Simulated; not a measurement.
**CH2Al+ (quintet): one geometry, many settings**

Aim: run CH2Al+ (quintet) at one geometry under a spread of methods and options, and see what each costs and gives.

Computed with an electronic-structure code, Gaussian basis. Level: the settings change from run to run.

15 further runs of the same task are left out: 4 for a known fault of the program, 5 that didn't finish, 6 set aside as unsound or not needed.

### 1 The system

The geometry is a PBE0/def2-TZVP stationary point (not a proven minimum) of the parent state, kept for this charge and spin.

4 atoms, charge 1, spin multiplicity 5.

Atoms are counted from 1 here; the program's logs count them from 0.

Bond lengths: Al1–C2 1.948 Å, C2–H3 1.088 Å, C2–H4 1.088 Å. Angles: Al1–C2–H3 122.6°, Al1–C2–H4 122.6°, H3–C2–H4 114.8°.

### 2 CCSD on UHF/6-31G

Contents of in.yaml:

```yaml
crystal:
  periodic: [false, false, false]
  atoms:
    - {symbol: Al, position_ang: [0.000000, 0.000000, 0.695038]}
    - {symbol: C, position_ang: [0.000000, 0.000000, -1.252764]}
    - {symbol: H, position_ang: [0.000000, 0.916303, -1.838714]}
    - {symbol: H, position_ang: [0.000000, -0.916304, -1.838714]}
basis:
  gaussian: {orbitals: 6-31G}
total_charge: 1
magnetization: {spin_polarized: true, initial_magnetization: 4}
correlation: {method: ccsd, electrons: outside_noble_gas}
```

Launch:

```
$ dft run in.yaml --threads 1 --pin off --events-out ev --progress --plain --max-ram 2393MiB
```

Log, cut to the lines that bear on the results:

```text
Functional definition: HF
  name "HF"
  cite "Fock, Z. Phys. 61, 126 (1930) doi:10.1007/BF01340294"
  parent pbe
[...]
329 factors; integrals over basis functions are off by at most 2.7e-4 eV
[...]
mean field -7630.11009955 eV, -280.4013742841 hartree, gradient 3.0e-6 eV, S^2 6.007570; 8 other end points of the search recorded, 0 dependent functions left out
determinant -7630.11009955 eV, -280.4013742841 hartree, with singles and doubles -7632.17463762 eV, -280.4772446589 hartree
determinant -7629.62846782 eV, -280.3836746443 hartree, with singles and doubles -7631.62270130 eV, -280.4569613733 hartree
determinant -7627.63690411 eV, -280.3104860281 hartree, with singles and doubles -7629.85345915 eV, -280.3919429233 hartree
determinant -7627.04816007 eV, -280.2888500837 hartree, with singles and doubles -7629.21013905 eV, -280.3683013458 hartree
6 core orbitals not correlated: weight in the atoms' cores, before any rotation towards them, 1.000 or more for the frozen orbitals, at most 0.000 for the correlated occupied ones
reference -7630.11009955 eV, -280.4013742841 hartree; 6, 2 occupied and 14, 18 virtual orbitals, 329 factors
second order -1.61063694 eV of doubles, -0.00000000 eV of singles
cycle   1  -2.06456355 eV  change   -2.5e-5 eV  update   2.8e-4
[...]
cycle   6  -2.06463828 eV  change   -4.2e-6 eV  update   1.7e-6
Total energy: -7632.17473783 eV, -280.4772483414 hartree
```

It took 0.57 s on 1 thread of Arm Neoverse V2, shared host.

From the report: ⟨S²⟩ of the determinant 6.008 (pure quintet: 6.00); correlation -2.0646 eV; T1 0.010; largest double amplitude 0.03.

### 3 MP2 on ROHF/cc-pVDZ

in.yaml: that of step 2 with these lines changed.

```diff
@@ -8,5 +8,5 @@
 basis:
-  gaussian: {orbitals: 6-31G}
+  gaussian: {orbitals: cc-pVDZ}
 total_charge: 1
-magnetization: {spin_polarized: true, initial_magnetization: 4}
-correlation: {method: ccsd, electrons: outside_noble_gas}
+magnetization: {spin_polarized: false, initial_magnetization: 4}
+correlation: {method: mp2, electrons: valence}
```

The command is unchanged.

Log, cut to the lines that bear on the results:

```text
Functional definition: HF
  name "HF"
  cite "Fock, Z. Phys. 61, 126 (1930) doi:10.1007/BF01340294"
  parent pbe
[...]
401 factors; integrals over basis functions are off by at most 1.2e-3 eV
[...]
mean field -7631.15601203 eV, -280.4398108589 hartree, gradient 5.4e-6 eV, S^2 6.000000; 6 other end points of the search recorded, 0 dependent functions left out
[...]
6 core orbitals not correlated: weight in the atoms' cores, before any rotation towards them, 1.000 or more for the frozen orbitals, at most 0.000 for the correlated occupied ones
reference -7631.15601203 eV, -280.4398108589 hartree; 6, 2 occupied and 30, 34 virtual orbitals, 401 factors
second order -2.86265569 eV of doubles, -0.05495997 eV of singles
Total energy: -7634.07362769 eV, -280.5470312568 hartree
```

Wall time 0.57 s (1 thread of Arm Neoverse V2, shared host).

### 4 MRCISD+Q(6,6)/6-31G

in.yaml: that of step 3 with these lines changed.

```diff
@@ -8,5 +8,5 @@
 basis:
-  gaussian: {orbitals: cc-pVDZ}
+  gaussian: {orbitals: 6-31G}
 total_charge: 1
 magnetization: {spin_polarized: false, initial_magnetization: 4}
-correlation: {method: mp2, electrons: valence}
+correlation: {method: fic_mrcisd_q, electrons: outside_noble_gas, active_space: {window: {electrons: 6, orbitals: 6}}}
```

Same command.

Log, cut to the lines that bear on the results:

```text
Functional definition: HF
  name "HF"
  cite "Fock, Z. Phys. 61, 126 (1930) doi:10.1007/BF01340294"
  parent pbe
[...]
329 factors; integrals over basis functions are off by at most 2.7e-4 eV
[...]
mean field -7630.04498110 eV, -280.3989812253 hartree, gradient 1.8e-6 eV, S^2 6.000000; 6 other end points of the search recorded, 0 dependent functions left out
reference -7630.04498110 eV, -280.3989812253 hartree; 12, 8 occupied and 14, 18 virtual orbitals, 329 factors
state -7630.51691930 eV, -280.4163246340 hartree
contracted CI cycle   1: correlation 0.00000000 eV, 0.0000000000 hartree, residual 9.66e0 eV
contracted CI cycle   2: correlation -1.54679201 eV, -0.0568435577 hartree, residual 1.94e0 eV
contracted CI cycle   3: correlation -1.62181851 eV, -0.0596007308 hartree, residual 5.16e-1 eV
contracted CI cycle   4: correlation -1.62806080 eV, -0.0598301307 hartree, residual 1.51e-1 eV
contracted CI cycle   5: correlation -1.62864157 eV, -0.0598514739 hartree, residual 5.61e-2 eV
contracted CI cycle   6: correlation -1.62872092 eV, -0.0598543899 hartree, residual 2.16e-2 eV
contracted CI cycle   7: correlation -1.62873200 eV, -0.0598547970 hartree, residual 8.26e-3 eV
contracted CI cycle   8: correlation -1.62873345 eV, -0.0598548503 hartree, residual 2.92e-3 eV
contracted CI cycle   9: correlation -1.62873364 eV, -0.0598548572 hartree, residual 1.11e-3 eV
state -7630.51691930 eV, -280.4163246340 hartree; corrected -7632.20259283 eV, -280.4782719938 hartree
Total energy: -7632.20259283 eV, -280.4782719938 hartree
```

It took 0.99 s on 1 thread of Arm Neoverse V2, shared host.

From the report: 26 determinants; active occupations 1.98, 1.00, 1.00, 1.00, 1.00, 0.02.

### 5 HF/6-31G

in.yaml: that of step 4 with these lines changed.

```diff
@@ -10,3 +10,5 @@
 total_charge: 1
-magnetization: {spin_polarized: false, initial_magnetization: 4}
-correlation: {method: fic_mrcisd_q, electrons: outside_noble_gas, active_space: {window: {electrons: 6, orbitals: 6}}}
+magnetization: {spin_polarized: true, initial_magnetization: 4}
+hamiltonian: {xc: hf}
+accuracy: high
+output: {orbitals: {seedname: orbitals}}
```

Launched as before.

Log:

```text
Functional definition: HF
  name "HF"
  cite "Fock, Z. Phys. 61, 126 (1930) doi:10.1007/BF01340294"
  parent pbe
  exchange = exact_x
  correlation = 0
605 factors; integrals over basis functions are off by at most 3.7e-9 eV
mean field evaluation 1: about -7628.5927 eV, gradient 1.3e1 eV
mean field evaluation 2: about -7628.5975 eV, gradient 1.3e1 eV
mean field evaluation 4: about -7630.0693 eV, gradient 1.3e0 eV
mean field evaluation 8: about -7630.1102 eV, gradient 6.4e-4 eV
mean field evaluation 16: about -7629.9153 eV, gradient 4.7e-1 eV
mean field evaluation 32: about -7629.6267 eV, gradient 1.3e0 eV
mean field -7630.11019225 eV, -280.4013776908 hartree, gradient 5.9e-8 eV, S^2 6.007570; 3 other end points of the search recorded, 0 dependent functions left out
reference -7630.11019225 eV, -280.4013776908 hartree; 12, 8 occupied and 14, 18 virtual orbitals, 605 factors
Total energy: -7630.11019225 eV, -280.4013776908 hartree
```

Run time: 0.3 s. Hardware: 1 thread of Arm Neoverse V2, shared host.

From the report: ⟨S²⟩ of the determinant 6.008 (pure quintet: 6.00).

### 6 MRCISD+Q(relaxed)(8,6)/STO-3G

Contents of in.yaml:

```yaml
crystal:
  periodic: [false, false, false]
  atoms:
    - {symbol: Al, position_ang: [0.000000, 0.000000, 0.695038]}
    - {symbol: C, position_ang: [0.000000, 0.000000, -1.252764]}
    - {symbol: H, position_ang: [0.000000, 0.916303, -1.838714]}
    - {symbol: H, position_ang: [0.000000, -0.916304, -1.838714]}
basis:
  gaussian: {orbitals: STO-3G}
total_charge: 1
magnetization: {spin_polarized: false, initial_magnetization: 4}
correlation: {method: fic_mrcisd_q_relaxed, electrons: outside_noble_gas, active_space: {window: {electrons: 8, orbitals: 6}, states: [{multiplicity: 5, weights: [1, 1]}], root: 0}}
```

Same command.

Log, cut to the lines that bear on the results:

```text
Functional definition: HF
  name "HF"
  cite "Fock, Z. Phys. 61, 126 (1930) doi:10.1007/BF01340294"
  parent pbe
[...]
259 factors; integrals over basis functions are off by at most 3.3e-8 eV
[...]
mean field -7540.03027057 eV, -277.0910016274 hartree, gradient 1.1e-6 eV, S^2 6.000000; 6 other end points of the search recorded, 0 dependent functions left out
reference -7540.03027057 eV, -277.0910016274 hartree; 12, 8 occupied and 4, 8 virtual orbitals, 259 factors
state -7539.99373378 eV, -277.0896589251 hartree
state -7536.21252549 eV, -276.9507020834 hartree
contracted CI cycle   1: correlation 0.00000000 eV, 0.0000000000 hartree, residual 7.54e0 eV
contracted CI cycle   2: correlation -1.24213787 eV, -0.0456477249 hartree, residual 1.38e0 eV
contracted CI cycle   3: correlation -1.28918874 eV, -0.0473768123 hartree, residual 2.63e-1 eV
[...]
contracted CI cycle   2: correlation -1.41009970 eV, -0.0518202082 hartree, residual 1.37e0 eV
contracted CI cycle   3: correlation -1.47068020 eV, -0.0540465004 hartree, residual 4.89e-1 eV
contracted CI cycle   4: correlation -1.48104860 eV, -0.0544275321 hartree, residual 2.30e-1 eV
contracted CI cycle   5: correlation -1.48392341 eV, -0.0545331793 hartree, residual 1.12e-1 eV
contracted CI cycle   6: correlation -1.48437001 eV, -0.0545495918 hartree, residual 4.58e-2 eV
contracted CI cycle   7: correlation -1.48447584 eV, -0.0545534808 hartree, residual 2.67e-2 eV
contracted CI cycle   8: correlation -1.48451552 eV, -0.0545549391 hartree, residual 1.26e-2 eV
contracted CI cycle   9: correlation -1.48452076 eV, -0.0545551318 hartree, residual 3.46e-3 eV
contracted CI cycle  10: correlation -1.48452116 eV, -0.0545551465 hartree, residual 9.67e-4 eV
state -7536.21252549 eV, -276.9507020834 hartree; corrected -7537.77792649 eV, -277.0082295092 hartree
Total energy: -7541.32903985 eV, -277.1387305180 hartree
```

Run time: 0.57 s. Hardware: 1 thread of Arm Neoverse V2, shared host.

From the report: 6 determinants; active occupations (of the averaged states) 2.00, 1.50, 1.50, 1.00, 1.00, 1.00.

### 7 BCCD(T) on ROHF/6-31G

Contents of in.yaml:

```yaml
crystal:
  periodic: [false, false, false]
  atoms:
    - {symbol: Al, position_ang: [0.000000, 0.000000, 0.695038]}
    - {symbol: C, position_ang: [0.000000, 0.000000, -1.252764]}
    - {symbol: H, position_ang: [0.000000, 0.916303, -1.838714]}
    - {symbol: H, position_ang: [0.000000, -0.916304, -1.838714]}
basis:
  gaussian: {orbitals: 6-31G}
total_charge: 1
magnetization: {spin_polarized: false, initial_magnetization: 4}
correlation: {method: bccd_t, electrons: outside_noble_gas}
accuracy: high
output: {forces: true}
```

Launched as before.

Log, cut to the lines that bear on the results:

```text
Functional definition: HF
  name "HF"
  cite "Fock, Z. Phys. 61, 126 (1930) doi:10.1007/BF01340294"
  parent pbe
[...]
605 factors; integrals over basis functions are off by at most 3.7e-9 eV
[...]
mean field -7630.04507545 eV, -280.3989846925 hartree, gradient 2.7e-8 eV, S^2 6.000000; 8 other end points of the search recorded, 0 dependent functions left out
[...]
determinant -7630.04507545 eV, -280.3989846925 hartree, with singles and doubles -7632.17335454 eV, -280.4771975064 hartree
determinant -7629.53834027 eV, -280.3803625180 hartree, with singles and doubles -7631.62106402 eV, -280.4569012043 hartree
determinant -7627.52636315 eV, -280.3064237228 hartree, with singles and doubles -7629.84976072 eV, -280.3918070085 hartree
determinant -7626.93115745 eV, -280.2845503167 hartree, with singles and doubles -7629.20605867 eV, -280.3681513944 hartree
6 core orbitals not correlated: weight in the atoms' cores, before any rotation towards them, 1.000 or more for the frozen orbitals, at most 0.000 for the correlated occupied ones
reference -7630.04507545 eV, -280.3989846925 hartree; 6, 2 occupied and 14, 18 virtual orbitals, 605 factors
second order -1.62222361 eV of doubles, -0.03387794 eV of singles
cycle   1  -2.12791505 eV  change    3.6e-4 eV  update   2.5e-3
[...]
cycle  18  -2.12709718 eV  change  -6.7e-11 eV  update  4.2e-10
perturbative correction -0.02715282 eV, -0.0009978476 hartree
[...]
Total energy: -7632.19932545 eV, -280.4781519197 hartree
Atom 0 at     0.000000     0.000000     0.695038 Å, force     0.000000    -0.000000     4.293676 eV/Å
Atom 1 at     0.000000     0.000000    -1.252764 Å, force    -0.000000     0.000000    -5.893003 eV/Å
Atom 2 at     0.000000     0.916303    -1.838714 Å, force     0.000000     1.438493     0.799663 eV/Å
Atom 3 at     0.000000    -0.916304    -1.838714 Å, force    -0.000000    -1.438493     0.799663 eV/Å
Dipole moment:    -0.000000    -0.000000    -0.265916 e Å
```

Run time: 1.7 s. Hardware: 1 thread of Arm Neoverse V2, shared host.

From the report: correlation -2.1542 eV; largest double amplitude 0.03.

### 8 All runs side by side

Where basis and cores are those of an earlier FCI/6-31G run (-7632.2094 eV), and the state is the same kind, the miss against it is given.

```
                                                    level         correlated  functions  energy (eV)  from FCI (meV)    time
                                        CCSD on UHF/6-31G  outside noble gas         26   -7632.1747            34.7  0.57 s
                                      MP2 on ROHF/cc-pVDZ            valence         42   -7634.0736                  0.57 s
                                      MRCISD+Q(6,6)/6-31G  outside noble gas         26   -7632.2026             6.8  0.99 s
                                                 HF/6-31G                            26   -7630.1102          2099.2   0.3 s
MRCISD+Q(relaxed)(8,6)/STO-3G (lowest root of an average)  outside noble gas         16   -7541.3290                  0.57 s
                                    BCCD(T) on ROHF/6-31G  outside noble gas         26   -7632.1993            10.1   1.7 s
```

### 9 Results

```
quantity                         value
    runs                             6
quickest               HF/6-31G, 0.3 s
 slowest  BCCD(T) on ROHF/6-31G, 1.7 s
```

In words: Total energies in different bases, with other cores or another treatment of relativity can't be set against each other. BCCD(T) on ROHF/6-31G took 6 times as long as HF/6-31G; the jobs differ in more than the method. Among the correlated runs with a miss given, it spans +7 to +35 meV. Hartree-Fock, CASSCF and CASCI lack dynamic correlation by design.
